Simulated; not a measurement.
Question: NaF (rock salt, Fm-3m) is relaxed with PBEsol (plane waves, PAW). What lattice parameters of the conventional cell result?

Answer: a = 4.629 Å.

Question: Is it a metal or does it have a gap at this level?

Answer: A gap of 6.20 eV, direct.

Measured, for comparison: gap (eV) 11.70 [temperature not stated; as given in David Koller, Peter Blaha, Fabien Tran, Journal of Physics Condensed Matter (2013), arXiv:1304.4470] against 6.20; a (Å) 4.582 [static lattice; 0 K; as given in Daniel Mejia-Rodriguez, S. B. Trickey, Physical review. B. (2018), arXiv:1807.09216] against 4.629. The calculation is for a static lattice.

Symmetry was held in the PBEsol relaxation; phonons on a q-mesh show no instability.

Potentials: the later of the program's two PAW sets.
